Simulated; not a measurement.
# NH₃+ (doublet): correlated methods under varied settings at a displaced geometry (v2)

Aim: run NH₃+ (doublet) at one geometry under a spread of methods and options, and see what each costs and gives.

Computed with an electronic-structure code, Gaussian basis. Level: the settings change from run to run.

8 further runs of the same task are left out: 2 that didn't finish, 6 set aside as unsound or not needed.

## (1) The system

The geometry is a PBE0/def2-TZVP stationary point (not a proven minimum) with its atoms shifted at random (size 0.100 Å).

4 atoms, charge 1, spin multiplicity 2.

Atoms are counted from 1 here; the program's logs count them from 0.

Bond lengths: N1–H2 0.860 Å, N1–H3 1.052 Å, N1–H4 1.097 Å. Angles: H2–N1–H3 124.1°, H2–N1–H4 118.9°, H3–N1–H4 117.0°.

## (2) CCSD(T) on UHF/def2-TZVP

in.yaml

```yaml
crystal:
  periodic: [false, false, false]
  atoms:
    - {symbol: N, position_ang: [0.015286, 0.005622, -0.002168]}
    - {symbol: H, position_ang: [0.874433, 0.027751, 0.009356]}
    - {symbol: H, position_ang: [-0.596891, 0.861518, -0.001517]}
    - {symbol: H, position_ang: [-0.489957, -0.967398, 0.022291]}
basis:
  gaussian: {orbitals: def2-TZVP}
total_charge: 1
magnetization: {spin_polarized: true, initial_magnetization: 1}
correlation: {method: ccsd_t, electrons: outside_noble_gas}
scf: {lower_state_search: off}
output: {forces: true}
```

Run with:

```
$ dft run in.yaml --threads 1 --pin off --events-out ev --progress --plain --max-ram 2176MiB
```

Standard output:

```text
Functional definition: HF
  name "HF"
  cite "Fock, Z. Phys. 61, 126 (1930) doi:10.1007/BF01340294"
  parent pbe
  exchange = exact_x
  correlation = 0
these checks for a lower state are left out or cut short: starts, cluster_reference, orbital_swaps, neighbouring_geometries, increment
349 factors; integrals over basis functions are off by at most 1.5e-3 eV
mean field evaluation 1: about -1517.9132 eV, gradient 2.6e1 eV
mean field evaluation 2: about -1517.9130 eV, gradient 2.6e1 eV
mean field evaluation 4: about -1520.2619 eV, gradient 1.3e0 eV
mean field evaluation 8: about -1520.2792 eV, gradient 5.7e-4 eV
mean field -1520.27917194 eV, -55.8692290867 hartree, gradient 2.9e-6 eV, S^2 0.761404; 0 other end points of the search recorded, 0 dependent functions left out
1 core orbitals not correlated: weight in the atoms' cores, before any rotation towards them, 1.000 or more for the frozen orbitals, at most 0.000 for the correlated occupied ones
reference -1520.27917194 eV, -55.8692290867 hartree; 4, 3 occupied and 44, 45 virtual orbitals, 349 factors
second order -4.62206524 eV of doubles, -0.00000000 eV of singles
cycle   1  -5.01107620 eV  change   -3.9e-1 eV  update   3.5e-2
cycle   2  -5.14447908 eV  change   -1.3e-1 eV  update   1.3e-2
cycle   3  -5.15667481 eV  change   -1.2e-2 eV  update   4.6e-3
cycle   4  -5.15783816 eV  change   -1.2e-3 eV  update   1.8e-3
cycle   5  -5.15823334 eV  change   -4.0e-4 eV  update   5.6e-4
cycle   6  -5.15836778 eV  change   -1.3e-4 eV  update   1.4e-4
cycle   7  -5.15836090 eV  change    6.9e-6 eV  update   3.9e-5
cycle   8  -5.15835878 eV  change    2.1e-6 eV  update   1.2e-5
cycle   9  -5.15836023 eV  change   -1.5e-6 eV  update   3.5e-6
perturbative correction -0.11338086 eV, -0.0041666698 hartree
the calculation of the forces begins
Total energy: -1525.55091304 eV, -56.0629619987 hartree
Atom 0 at     0.015286     0.005622    -0.002168 Å, force   -13.929596    -1.921989    -0.014536 eV/Å
Atom 1 at     0.874433     0.027751     0.009356 Å, force    12.012196     0.574494     0.124719 eV/Å
Atom 2 at    -0.596891     0.861518    -0.001517 Å, force     0.814627    -0.722615    -0.029082 eV/Å
Atom 3 at    -0.489957    -0.967398     0.022291 Å, force     1.102773     2.070111    -0.081102 eV/Å
Dipole moment:    -0.079595    -0.023631     0.008007 e Å
Checks for a lower state left out: starts, cluster_reference, orbital_swaps, neighbouring_geometries, increment
```

It took 1.4 s on 1 thread of AMD EPYC 9R45, shared host.

From the report: ⟨S²⟩ of the determinant 0.761 (pure doublet: 0.75); correlation -5.2717 eV; T1 0.008; largest double amplitude 0.03.

## (3) BCCD/def2-SVP

in.yaml

```yaml
crystal:
  periodic: [false, false, false]
  atoms:
    - {symbol: N, position_ang: [0.015286, 0.005622, -0.002168]}
    - {symbol: H, position_ang: [0.874433, 0.027751, 0.009356]}
    - {symbol: H, position_ang: [-0.596891, 0.861518, -0.001517]}
    - {symbol: H, position_ang: [-0.489957, -0.967398, 0.022291]}
basis:
  gaussian: {orbitals: def2-SVP}
total_charge: 1
magnetization: {spin_polarized: false, initial_magnetization: 1}
hamiltonian: {xc: {name: PBE0}}
correlation: {method: bccd, electrons: outside_noble_gas}
scf: {omitted_lower_state_checks: [cluster_reference]}
```

The command is unchanged.

Standard output:

```text
Functional definition: PBE0
  name "PBE0"
  cite "Adamo & Barone, J. Chem. Phys. 110, 6158 (1999) doi:10.1063/1.478522"
  cite "Perdew, Burke & Ernzerhof, Phys. Rev. Lett. 77, 3865 (1996) doi:10.1103/PhysRevLett.77.3865"
  parent pbe
  parameter a = 0.25
  parameter kappa = 0.804
  parameter beta = 0.06672455060314922
  exchange = (1 - a)*pbe_x(kappa = kappa, mu = beta*pi^2/3) + a*exact_x
  correlation = pbe_c(beta = beta)
these checks for a lower state are left out or cut short: cluster_reference
297 factors; integrals over basis functions are off by at most 1.5e-3 eV
mean field evaluation 1: about -1518.8975 eV, gradient 5.3e1 eV
mean field evaluation 2: about -1518.8940 eV, gradient 5.3e1 eV
mean field evaluation 4: about -1524.9354 eV, gradient 1.3e0 eV
mean field evaluation 8: about -1524.9395 eV, gradient 3.9e-3 eV
mean field -1524.93953848 eV, -56.0404943980 hartree, gradient 8.4e-6 eV, S^2 0.750000; 0 other end points of the search recorded, 0 dependent functions left out
1 core orbitals not correlated: weight in the atoms' cores, before any rotation towards them, 1.000 or more for the frozen orbitals, at most 0.000 for the correlated occupied ones
reference -1518.23502215 eV, -55.7941079673 hartree; 4, 3 occupied and 24, 25 virtual orbitals, 297 factors
second order -3.94511780 eV of doubles, -0.12240942 eV of singles
cycle   1  -4.45799656 eV  change   -3.9e-1 eV  update   3.3e-2
cycle   2  -4.57253560 eV  change   -1.1e-1 eV  update   1.3e-2
cycle   3  -4.58311656 eV  change   -1.1e-2 eV  update   4.4e-3
cycle   4  -4.58307812 eV  change    3.8e-5 eV  update   1.8e-3
cycle   5  -4.58338549 eV  change   -3.1e-4 eV  update   6.1e-4
cycle   6  -4.58361586 eV  change   -2.3e-4 eV  update   1.7e-4
cycle   7  -4.58371462 eV  change   -9.9e-5 eV  update   5.9e-5
cycle   8  -4.58373219 eV  change   -1.8e-5 eV  update   1.7e-5
cycle   9  -4.58373676 eV  change   -4.6e-6 eV  update   3.9e-6
Total energy: -1522.81875891 eV, -55.9625571863 hartree
Checks for a lower state left out: cluster_reference
```

Run time: 0.42 s. Hardware: 1 thread of AMD EPYC 9R45, shared host.

From the report: correlation -4.5837 eV; largest double amplitude 0.03.

## (4) CASCI(1,4)/6-31G

in.yaml

```yaml
crystal:
  periodic: [false, false, false]
  atoms:
    - {symbol: N, position_ang: [0.015286, 0.005622, -0.002168]}
    - {symbol: H, position_ang: [0.874433, 0.027751, 0.009356]}
    - {symbol: H, position_ang: [-0.596891, 0.861518, -0.001517]}
    - {symbol: H, position_ang: [-0.489957, -0.967398, 0.022291]}
basis:
  gaussian: {orbitals: 6-31G, point_charges: [{charge: -1.00, position_ang: [4.241, 0.982, 0.642]}]}
total_charge: 1
magnetization: {spin_polarized: false, initial_magnetization: 1}
correlation: {active_space: {window: {electrons: 1, orbitals: 4}, fixed_orbitals: true}}
accuracy: high
```

Launched as before.

Standard output:

```text
Functional definition: HF
  name "HF"
  cite "Fock, Z. Phys. 61, 126 (1930) doi:10.1007/BF01340294"
  parent pbe
  exchange = exact_x
  correlation = 0
347 factors; integrals over basis functions are off by at most 3.1e-9 eV
mean field evaluation 1: about -1520.6057 eV, gradient 2.8e1 eV
mean field evaluation 2: about -1520.6053 eV, gradient 2.8e1 eV
mean field evaluation 4: about -1522.2332 eV, gradient 1.3e0 eV
mean field evaluation 8: about -1522.2379 eV, gradient 2.1e-4 eV
mean field -1522.23791037 eV, -55.9412113962 hartree, gradient 1.1e-8 eV, S^2 0.750000; 0 other end points of the search recorded, 0 dependent functions left out
reference -1522.23791037 eV, -55.9412113962 hartree; 5, 4 occupied and 10, 11 virtual orbitals, 347 factors
state -1522.23791037 eV, -55.9412113962 hartree
Total energy: -1522.23791037 eV, -55.9412113962 hartree
```

It took 0.09 s on 1 thread of AMD EPYC 9R45, shared host.

From the report: 4 determinants; active occupations 1.00, 0.00, 0.00, 0.00. With so small a space the active step adds no correlation: the energy is the mean field's.

## (5) CCSDTQ on ROHF/6-31G

in.yaml

```yaml
crystal:
  periodic: [false, false, false]
  atoms:
    - {symbol: N, position_ang: [0.015286, 0.005622, -0.002168]}
    - {symbol: H, position_ang: [0.874433, 0.027751, 0.009356]}
    - {symbol: H, position_ang: [-0.596891, 0.861518, -0.001517]}
    - {symbol: H, position_ang: [-0.489957, -0.967398, 0.022291]}
basis:
  gaussian: {orbitals: 6-31G}
total_charge: 1
magnetization: {spin_polarized: false, initial_magnetization: 1}
correlation: {method: ccsdtq, electrons: outside_noble_gas}
accuracy: high
```

Launched as before.

Standard output:

```text
Functional definition: HF
  name "HF"
  cite "Fock, Z. Phys. 61, 126 (1930) doi:10.1007/BF01340294"
  parent pbe
  exchange = exact_x
  correlation = 0
347 factors; integrals over basis functions are off by at most 3.1e-9 eV
mean field evaluation 1: about -1517.3339 eV, gradient 2.8e1 eV
mean field evaluation 2: about -1517.3336 eV, gradient 2.8e1 eV
mean field evaluation 4: about -1518.9636 eV, gradient 1.3e0 eV
mean field evaluation 8: about -1518.9682 eV, gradient 2.1e-4 eV
mean field evaluation 16: about -1518.9710 eV, gradient 1.1e-1 eV
mean field -1518.96817020 eV, -55.8210506612 hartree, gradient 1.1e-8 eV, S^2 0.750000; 0 other end points of the search recorded, 0 dependent functions left out
1 core orbitals not correlated: weight in the atoms' cores, before any rotation towards them, 1.000 or more for the frozen orbitals, at most 0.000 for the correlated occupied ones
reference -1518.96817020 eV, -55.8210506612 hartree; 4, 3 occupied and 10, 11 virtual orbitals, 347 factors
second order -2.32878827 eV of doubles, -0.04112106 eV of singles
cycle   1  -2.67975362 eV  change   -3.1e-1 eV  update   3.9e-2
cycle   2  -2.85194647 eV  change   -1.7e-1 eV  update   1.7e-2
cycle   3  -2.86282674 eV  change   -1.1e-2 eV  update   5.4e-3
cycle   4  -2.86503792 eV  change   -2.2e-3 eV  update   2.7e-3
cycle   5  -2.86698089 eV  change   -1.9e-3 eV  update   1.0e-3
cycle   6  -2.86700288 eV  change   -2.2e-5 eV  update   2.7e-4
cycle   7  -2.86703675 eV  change   -3.4e-5 eV  update   9.6e-5
cycle   8  -2.86707612 eV  change   -3.9e-5 eV  update   3.1e-5
cycle   9  -2.86706766 eV  change    8.5e-6 eV  update   1.2e-5
cycle  10  -2.86706559 eV  change    2.1e-6 eV  update   4.5e-6
cycle  11  -2.86706336 eV  change    2.2e-6 eV  update   1.7e-6
cycle  12  -2.86706430 eV  change   -9.4e-7 eV  update   5.4e-7
cycle  13  -2.86706458 eV  change   -2.9e-7 eV  update   2.3e-7
cycle  14  -2.86706463 eV  change   -5.0e-8 eV  update   9.0e-8
cycle  15  -2.86706459 eV  change    3.9e-8 eV  update   3.3e-8
cycle  16  -2.86706457 eV  change    2.8e-8 eV  update   1.4e-8
cycle  17  -2.86706456 eV  change    6.4e-9 eV  update   9.3e-9
cycle  18  -2.86706455 eV  change    7.6e-9 eV  update   4.5e-9
cycle  19  -2.86706455 eV  change    4.4e-9 eV  update   1.9e-9
cycle  20  -2.86706455 eV  change   9.2e-10 eV  update  6.8e-10
cycle  21  -2.86706455 eV  change  -1.3e-11 eV  update  2.3e-10
Total energy: -1521.83523475 eV, -55.9264133400 hartree
```

Wall time 6 s (1 thread of AMD EPYC 9R45, shared host).

From the report: correlation -2.8671 eV; T1 0.015; largest double amplitude 0.04.

## (6) CCSDT(Q)/B on ROHF/6-31++G**

in.yaml: that of step 5 with these lines changed.

```diff
@@ -8,6 +8,7 @@
 basis:
-  gaussian: {orbitals: 6-31G}
+  gaussian: {orbitals: "6-31++G**"}
 total_charge: 1
 magnetization: {spin_polarized: false, initial_magnetization: 1}
-correlation: {method: ccsdtq, electrons: outside_noble_gas}
-accuracy: high
+correlation: {method: ccsdt_q_b, electrons: all}
+scf: {omitted_lower_state_checks: [cluster_reference]}
+output: {forces: true}
```

Same command.

Standard output:

```text
Functional definition: HF
  name "HF"
  cite "Fock, Z. Phys. 61, 126 (1930) doi:10.1007/BF01340294"
  parent pbe
  exchange = exact_x
  correlation = 0
these checks for a lower state are left out or cut short: cluster_reference
622 factors; integrals over basis functions are off by at most 2.4e-7 eV
mean field evaluation 1: about -1517.2522 eV, gradient 3.5e1 eV
mean field evaluation 2: about -1517.2518 eV, gradient 3.5e1 eV
mean field evaluation 4: about -1519.6105 eV, gradient 1.7e0 eV
mean field evaluation 8: about -1519.6212 eV, gradient 2.7e-4 eV
mean field -1519.62121854 eV, -55.8450497450 hartree, gradient 6.2e-7 eV, S^2 0.750000; 0 other end points of the search recorded, 0 dependent functions left out
reference -1519.62121854 eV, -55.8450497450 hartree; 5, 4 occupied and 32, 33 virtual orbitals, 622 factors
second order -4.06232074 eV of doubles, -0.08127115 eV of singles
cycle   1  -4.54437400 eV  change   -4.0e-1 eV  update   3.8e-2
cycle   2  -4.74777620 eV  change   -2.0e-1 eV  update   1.5e-2
cycle   3  -4.75446282 eV  change   -6.7e-3 eV  update   5.0e-3
cycle   4  -4.75259747 eV  change    1.9e-3 eV  update   2.6e-3
cycle   5  -4.75492472 eV  change   -2.3e-3 eV  update   1.0e-3
cycle   6  -4.75508098 eV  change   -1.6e-4 eV  update   3.8e-4
cycle   7  -4.75519449 eV  change   -1.1e-4 eV  update   1.1e-4
cycle   8  -4.75521373 eV  change   -1.9e-5 eV  update   3.9e-5
cycle   9  -4.75518520 eV  change    2.9e-5 eV  update   1.5e-5
cycle  10  -4.75518683 eV  change   -1.6e-6 eV  update   5.2e-6
cycle  11  -4.75518909 eV  change   -2.3e-6 eV  update   2.3e-6
cycle  12  -4.75518959 eV  change   -5.0e-7 eV  update   9.1e-7
perturbative correction -0.00433790 eV, -0.0001594148 hartree
the calculation of the forces begins
Total energy: -1524.38074603 eV, -56.0199591541 hartree
Atom 0 at     0.015286     0.005622    -0.002168 Å, force   -14.633128    -2.014650    -0.014183 eV/Å
Atom 1 at     0.874433     0.027751     0.009356 Å, force    12.523590     0.604624     0.130548 eV/Å
Atom 2 at    -0.596891     0.861518    -0.001517 Å, force     0.912522    -0.807815    -0.030306 eV/Å
Atom 3 at    -0.489957    -0.967398     0.022291 Å, force     1.197016     2.217841    -0.086060 eV/Å
Dipole moment:    -0.080317    -0.023641     0.008442 e Å
Checks for a lower state left out: cluster_reference
```

It took 84 s on 1 thread of AMD EPYC 9R45, shared host; peak memory 1.6 GiB.

From the report: correlation -4.7595 eV; T1 0.012; largest double amplitude 0.03.

## (7) The runs in one table

Where basis and cores are those of an earlier FCI/6-31G run (-1521.8353 eV), and the state is the same kind, the miss against it is given.

| level | correlated | functions | energy (eV) | from FCI (meV) | time |
| --- | --- | --- | --- | --- | --- |
| CCSD(T) on UHF/def2-TZVP | outside noble gas | 49 | -1525.5509 |  | 1.4 s |
| BCCD/def2-SVP (on PBE0 orbitals) | outside noble gas | 29 | -1522.8188 |  | 0.42 s |
| CASCI(1,4)/6-31G (beside a point charge) |  | 15 | -1522.2379 |  | 0.09 s |
| CCSDTQ on ROHF/6-31G | outside noble gas | 15 | -1521.8352 | 0.0 | 6 s |
| CCSDT(Q)/B on ROHF/6-31++G** | all | 37 | -1524.3807 |  | 84 s |

## (8) Summary of results

| quantity | value |
| --- | --- |
| runs | 5 |
| quickest | CASCI(1,4)/6-31G (beside a point charge), 0.09 s |
| slowest | CCSDT(Q)/B on ROHF/6-31++G**, 84 s |

What this shows: Total energies in different bases, with other cores or another treatment of relativity can't be set against each other. CCSDT(Q)/B on ROHF/6-31++G** took 928 times as long as CASCI(1,4)/6-31G (beside a point charge); the jobs differ in more than the method.
